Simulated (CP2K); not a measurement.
# H2CO (formaldehyde) at PBE/TZV2P-MOLOPT-PBE-GTH (core potential)

What is the vertical ionisation energy of H2CO (formaldehyde) at PBE/TZV2P-MOLOPT-PBE-GTH (core potential)? 

Program for the calculation: CP2K 2026.2.

**The experiment to reproduce.**

NIST CCCBDB quotes, for the gas: vertical ionisation energy 10.88 eV; dipole moment 2.33 D.

The results are compared with them further down.

**1. The molecule**

H2CO: 4 atoms, total charge 0, spin state singlet. SMILES: `C=O`. The coordinates come from a PBE0-D4/def2-TZVP relaxation.

Bond lengths: C1–O2 1.195 Å, C1–H3 1.109 Å, C1–H4 1.109 Å. Angles: O2–C1–H3 122.0°, O2–C1–H4 122.0°, H3–C1–H4 116.0°.

**2. The energy at PBE/TZV2P-MOLOPT-PBE-GTH (core potential)**

File gas.inp:

```
&GLOBAL
  PROJECT_NAME gas
  RUN_TYPE ENERGY
  PRINT_LEVEL MEDIUM
&END GLOBAL

&FORCE_EVAL
  METHOD QUICKSTEP
  &DFT
    BASIS_SET_FILE_NAME BASIS_MOLOPT_UZH
    POTENTIAL_FILE_NAME POTENTIAL_UZH
    ! Quickstep
    &QS
      METHOD GPW
      EPS_DEFAULT 1.0E-10
    &END QS
    ! plane-wave cutoff in Ry
    &MGRID
      CUTOFF 400
      REL_CUTOFF 50
      NGRIDS 4
    &END MGRID
    &POISSON
      PERIODIC NONE
      POISSON_SOLVER MULTIPOLE
    &END POISSON
    &SCF
      SCF_GUESS ATOMIC
      EPS_SCF 1.0E-06
      MAX_SCF 40
      &OT
        MINIMIZER DIIS
        PRECONDITIONER FULL_SINGLE_INVERSE
      &END OT
      &OUTER_SCF
        EPS_SCF 1.0E-06
        MAX_SCF 10
      &END OUTER_SCF
    &END SCF
    ! functional
    &XC
      &XC_FUNCTIONAL PBE
      &END XC_FUNCTIONAL
    &END XC
    ! extra output
    &PRINT
      &MOMENTS
        PERIODIC F
        REFERENCE COM
        MAX_MOMENT 1
      &END MOMENTS
      &MO_CUBES
        NLUMO 5
        NHOMO -1
        WRITE_CUBE F
      &END MO_CUBES
      &HIRSHFELD OFF
      &END HIRSHFELD
    &END PRINT
  &END DFT
  &SUBSYS
    &CELL
      ABC 8.2 8.7 8.6
      PERIODIC NONE
    &END CELL
    &COORD
      C     -0.002800    -0.002200    -0.003300
      O      0.692000     0.544400     0.801300
      H     -0.544800     0.559700    -0.790500
      H     -0.144300    -1.101900    -0.007500
    &END COORD
    &TOPOLOGY
      &CENTER_COORDINATES
      &END CENTER_COORDINATES
    &END TOPOLOGY
    &KIND C
      BASIS_SET TZV2P-MOLOPT-PBE-GTH-q4
      POTENTIAL GTH-PBE-q4
    &END KIND
    &KIND O
      BASIS_SET TZV2P-MOLOPT-PBE-GTH-q6
      POTENTIAL GTH-PBE-q6
    &END KIND
    &KIND H
      BASIS_SET TZV2P-MOLOPT-PBE-GTH-q1
      POTENTIAL GTH-PBE-q1
    &END KIND
  &END SUBSYS
&END FORCE_EVAL
```

Run with:

```console
$ OMP_NUM_THREADS=1 cp2k.psmp -i gas.inp -o gas.out
```

Output:

```text
CP2K| version string:                                       CP2K version 2026.2
[...]
 GLOBAL| Method name                                                        CP2K
[...]
 GLOBAL| Run type                                                         ENERGY
[...]
 DFT| Spin restricted Kohn-Sham (RKS) calculation                            RKS
 DFT| Multiplicity                                                             1
[...]
 DFT| Charge                                                                   0
[...]
 FUNCTIONAL| PBE:
 QS| Method:                                                                 GPW
[...]
 QS| Density cutoff [a.u.]:                                                200.0
[...]
 QS| Relative density cutoff [a.u.]:                                        25.0
[...]
                             - Atoms:                                          4
[...]
                             - Spherical basis functions:                     86
[...]
 Number of electrons:                                                         12
[...]
     1 OT DIIS     0.80E-01    0.6     0.16896364       -21.0856497982 -2.11E+01
[...]
    32 OT DIIS     0.80E-01    0.6     0.00000074       -22.8671185324 -1.05E-10
  *** SCF run converged in    32 steps ***
[...]
  Overlap energy of the core charge distribution:               0.00000105889425
  Self energy of the core charge distribution:                -57.68599045947335
  Core Hamiltonian energy:                                     16.97997569399430
  Hartree energy:                                              23.74647388457616
  Exchange-correlation energy:                                 -5.90757871035977
  Total energy:                                               -22.86711853236842
[...]
                     Mulliken Population Analysis
 #  Atom  Element  Kind  Atomic population                           Net charge
       1     C        1          3.502563                              0.497437
       2     O        2          6.467161                             -0.467161
       3     H        3          1.015307                             -0.015307
       4     H        3          1.014969                             -0.014969
 # Total charge                             12.000000                 -0.000000
[...]
  Dipole moment [Debye]
    X= -0.1286595E+01 Y= -0.1011933E+01 Z= -0.1486301E+01  Total=      2.2109784
[...]
 HOMO - LUMO gap [eV] :    3.676896
 ENERGY| Total FORCE_EVAL ( QS ) energy [hartree]            -22.867118532368416
[...]
```

Run time: 20 s. Hardware: 1 thread of Arm Neoverse V2, shared host; peak memory 0.54 GiB.

**3. The doublet cation**

File molecule.xyz:

```xyz
4

C     -0.002800    -0.002200    -0.003300
O      0.692000     0.544400     0.801300
H     -0.544800     0.559700    -0.790500
H     -0.144300    -1.101900    -0.007500
```

File calc.inp:

```
&GLOBAL
  PROJECT_NAME calc
  RUN_TYPE ENERGY
  PRINT_LEVEL MEDIUM
&END

&FORCE_EVAL
  METHOD QS
  &DFT
    BASIS_SET_FILE_NAME BASIS_MOLOPT_UZH
    POTENTIAL_FILE_NAME POTENTIAL_UZH
    CHARGE 1
    MULTIPLICITY 2
    UKS T
    &QS
      METHOD GPW
      EPS_DEFAULT 1.0E-10
    &END
    &MGRID
      CUTOFF 400
      REL_CUTOFF 50
      NGRIDS 4
    &END
    ! cluster boundary conditions
    &POISSON
      PERIODIC NONE
      POISSON_SOLVER MULTIPOLE
    &END
    &SCF
      SCF_GUESS ATOMIC
      EPS_SCF 1.0E-06
      MAX_SCF 30
      &OT ON
        MINIMIZER CG
        PRECONDITIONER FULL_ALL
      &END
      &OUTER_SCF
        EPS_SCF 1.0E-06
        MAX_SCF 10
      &END
    &END
    &XC
      &XC_FUNCTIONAL PBE
      &END
    &END
    &PRINT
      &MOMENTS
        PERIODIC F
        REFERENCE COM
        MAX_MOMENT 1
      &END
      &MO_CUBES
        NLUMO 3
        NHOMO -1
        WRITE_CUBE F
      &END
      &HIRSHFELD OFF
      &END
    &END
  &END
  ! atoms, cell and kinds
  &SUBSYS
    ! vacuum box
    &CELL
      ABC [angstrom] 8.2 8.7 8.6
      PERIODIC NONE
    &END
    &TOPOLOGY
      COORD_FILE_NAME molecule.xyz
      COORD_FILE_FORMAT XYZ
      &CENTER_COORDINATES
      &END
    &END
    &KIND C
      BASIS_SET TZV2P-MOLOPT-PBE-GTH-q4
      POTENTIAL GTH-PBE-q4
    &END
    &KIND O
      BASIS_SET TZV2P-MOLOPT-PBE-GTH-q6
      POTENTIAL GTH-PBE-q6
    &END
    &KIND H
      BASIS_SET TZV2P-MOLOPT-PBE-GTH-q1
      POTENTIAL GTH-PBE-q1
    &END
  &END
&END
```

Run with:

```console
$ OMP_NUM_THREADS=1 cp2k.psmp calc.inp > calc.out
```

Output:

```text
CP2K| version string:                                       CP2K version 2026.2
[...]
 GLOBAL| Method name                                                        CP2K
[...]
 GLOBAL| Run type                                                         ENERGY
[...]
 DFT| Spin unrestricted (spin-polarized) Kohn-Sham calculation               UKS
 DFT| Multiplicity                                                             2
[...]
 DFT| Charge                                                                   1
[...]
 FUNCTIONAL| PBE:
 QS| Method:                                                                 GPW
[...]
 QS| Density cutoff [a.u.]:                                                200.0
[...]
 QS| Relative density cutoff [a.u.]:                                        25.0
[...]
                             - Atoms:                                          4
[...]
                             - Spherical basis functions:                     86
[...]
 Number of electrons:                                                          6
[...]
     1 OT CG       0.15E+00    0.9     0.10403875       -20.5620953088 -2.06E+01
[...]
    24 OT CG       0.21E+00    1.0     0.00000085       -22.4763909575 -2.14E-10
  *** SCF run converged in    24 steps ***
[...]
  Overlap energy of the core charge distribution:               0.00000105889425
  Self energy of the core charge distribution:                -57.68599045947335
  Core Hamiltonian energy:                                     16.45943436981290
  Hartree energy:                                              24.29118987872142
  Exchange-correlation energy:                                 -5.54102580547301
  Total energy:                                               -22.47639095751779
[...]
                     Mulliken Population Analysis
 #  Atom  Element  Kind  Atomic population (alpha,beta) Net charge  Spin moment
       1     C        1         1.653151     1.736201     0.610648    -0.083050
       2     O        2         3.395610     2.638241    -0.033851     0.757369
       3     H        3         0.475594     0.312797     0.211609     0.162797
       4     H        3         0.475645     0.312761     0.211594     0.162884
 # Total charge and spin        6.000000     5.000000     1.000000     1.000000
[...]
  Dipole moment [Debye]
    X= -0.2008250E+01 Y= -0.1578243E+01 Z= -0.2323633E+01  Total=      3.4529972
[...]
 WARNING : did not converge in ot_eigensolver
 number of iterations          299  exceeded maximum
 current gradient / target gradient   3.3745616605892998E-004  /    1.0000000000000001E-005
[...]
 WARNING : did not converge in ot_eigensolver
 number of iterations          299  exceeded maximum
 current gradient / target gradient   1.3513602477540739E-004  /    1.0000000000000001E-005
[...]
 HOMO - LUMO gap [eV] :    4.811401
 ENERGY| Total FORCE_EVAL ( QS ) energy [hartree]            -22.476390957517790
[...]
```

Wall time 39 s (1 thread of Arm Neoverse V2, shared host); peak memory 0.67 GiB.

**4. Outcome**

Level: PBE/TZV2P-MOLOPT-PBE-GTH (core potential).

```
                                          quantity         value
                        singlet H2CO: total energy  -22.86712 Eh
                       singlet H2CO: dipole moment        2.21 D
                         singlet H2CO: HOMO energy      -6.18 eV
                         singlet H2CO: LUMO energy      -2.50 eV
                       singlet H2CO: HOMO–LUMO gap       3.68 eV
                      doublet cation: total energy  -22.47639 Eh
doublet cation: HOMO energy (highest over α and β)     -17.45 eV
 doublet cation: LUMO energy (lowest over α and β)     -15.06 eV
                              doublet cation: ⟨S²⟩         0.756
vertical ionisation energy (to the doublet cation)     10.632 eV
```

**Reading.** Removing an electron at fixed nuclei costs 10.63 eV (1026 kJ/mol). The negative HOMO energy of the first species, 6.18 eV, lies 4.45 eV below that difference. The measured vertical value is 10.88 eV (NIST CCCBDB): this level is 0.25 eV (2.3 %) too low. At PBE/TZV2P-MOLOPT-PBE-GTH: Experiment gives 2.33 D for the dipole moment (NIST CCCBDB), so the computed value is 0.12 D (5 %) too low.
